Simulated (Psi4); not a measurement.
C2H3O2, charge -1, singlet, at the geometry of the source list (a gas-phase anion, which may not be bound at this level); PBE0/6-311G** (Psi4).

Input for Psi4:
```
memory 2 GB

molecule {
-1 1
C    -1.05528800   -0.06733800    0.00000000
O    -0.83509800   -1.26168100    0.00000000
O    -0.12407900    0.90336900    0.00000000
H    -2.05243900    0.39112600    0.00000000
C     1.23282000    0.41381500    0.00000000
H     1.41704200   -0.18964400    0.88939700
H     1.41704200   -0.18964400   -0.88939700
}

set {
  basis 6-311g**
  scf_type pk
  puream true
  d_convergence 1e-8
  dft_radial_points 99
  dft_spherical_points 590
}

energy('pbe0')
print_variables()
```

The log (banner, timings and long lists left out):

```
   => Loading Basis Set <=

    Name: 6-311G**
    Role: ORBITAL
    Keyword: BASIS

         ---------------------------------------------------------
                                   SCF
               by Justin Turney, Rob Parrish, Andy Simmonett
                          and Daniel G. A. Smith
                              RKS Reference
         ---------------------------------------------------------

  ==> Geometry <==

    Molecular point group: cs
    Full point group: Cs

    Geometry (in Angstrom), charge = -1, multiplicity = 1:

       Center              X                  Y                   Z               Mass
    ------------   -----------------  -----------------  -----------------  -----------------
         C           -0.844762442034    -0.040877607178     0.000000000000    12.000000000000
         O           -0.624572442034    -1.235220607178     0.000000000000    15.994914619570
         O            0.086446557966     0.929829392822     0.000000000000    15.994914619570
         H           -1.841913442034     0.417586392822     0.000000000000     1.007825032230
         C            1.443345557966     0.440275392822     0.000000000000    12.000000000000
         H            1.627567557966    -0.163183607178     0.889397000000     1.007825032230
         H            1.627567557966    -0.163183607178    -0.889397000000     1.007825032230

  Running in cs symmetry.

  Rotational constants: A =      0.65832  B =      0.25134  C =      0.18838 [cm^-1]
  Rotational constants: A =  19735.95842  B =   7534.99046  C =   5647.38035 [MHz]
  Nuclear repulsion =  114.081714506359233

  Charge       = -1
  Multiplicity = 1
  Electrons    = 32
  Nalpha       = 16
  Nbeta        = 16

  ==> Algorithm <==

  SCF Algorithm Type is PK.
  DIIS enabled.
  MOM disabled.
  Fractional occupation disabled.
  Guess Type is SAD.
  Energy threshold   = 1.00e-06
  Density threshold  = 1.00e-08
  Integral threshold = 1.00e-12

  ==> Primary Basis <==

  Basis Set: 6-311G**
    Blend: 6-311G**
    Number of shells: 44
    Number of basis functions: 90
    Number of Cartesian functions: 94
    Spherical Harmonics?: true
    Max angular momentum: 2

  ==> DFT Potential <==

   => LibXC <=

    Version 7.1.2
    S. Lehtola, C. Steigemann, M. J. T. Oliveira, and M. A. L. Marques,  SoftwareX 7, 1–5 (2018) (10.1016/j.softx.2017.11.002)

   => Composite Functional: PBE0 <=

    PBE0 Hyb-GGA Exchange-Correlation Functional

[...]
   @RKS iter   8:  -228.18886583617859   -1.16827e-05   4.14767e-05 DIIS
   @RKS iter   9:  -228.18886940903769   -3.57286e-06   3.41238e-06 DIIS
   @RKS iter  10:  -228.18886943910456   -3.00669e-08   8.80255e-07 DIIS
   @RKS iter  11:  -228.18886944111591   -2.01135e-09   1.78600e-07 DIIS
   @RKS iter  12:  -228.18886944119714   -8.12292e-11   2.91514e-08 DIIS
   @RKS iter  13:  -228.18886944119950   -2.35900e-12   3.40470e-09 DIIS
  Energy and wave function converged.

  ==> Post-Iterations <==

   Electrons on quadrature grid:
      Ntotal   =   32.0000020834 ; deviation = 2.083e-06

    Orbital Energies [Eh]
    ---------------------

    Doubly Occupied:

[...]
      13Ap     0.085585

    Virtual:

[...]
    Final Occupation by Irrep:
             Ap   App
    DOCC [    13,    3 ]
    NA   [    13,    3 ]
    NB   [    13,    3 ]

  @RKS Final Energy:  -228.18886944119950

   => Energetics <=

    Nuclear Repulsion Energy =            114.0817145063592335
    One-Electron Energy =                -544.7936365446579430
    Two-Electron Energy =                 224.6305620772603788
    DFT Exchange-Correlation Energy =     -22.1075094801611556
    Empirical Dispersion Energy =           0.0000000000000000
    VV10 Nonlocal Energy =                  0.0000000000000000
    Total Energy =                       -228.1888694411995004

Computation Completed

Properties will be evaluated at   0.000000,   0.000000,   0.000000 [a0]

Properties computed using the SCF density matrix

 Multipole Moments:

 ------------------------------------------------------------------------------------
     Multipole            Electronic (a.u.)      Nuclear  (a.u.)        Total (a.u.)
 ------------------------------------------------------------------------------------

 L = 1.  Multiply by 2.5417464519 to convert [e a0] to [Debye]
 Dipole X            :         -3.3127438            1.3222665           -1.9904773
 Dipole Y            :         -0.4944475            0.0840478           -0.4103997
 Dipole Z            :          0.0000000            0.0000000            0.0000000
 Magnitude           :                                                    2.0323454

 ------------------------------------------------------------------------------------

  Variable Map:
  ----------------------------------------------------------------------------
[...]
  Array Variable Map:
  ----------------------------------------------------------------------------
[...]
[...]
```
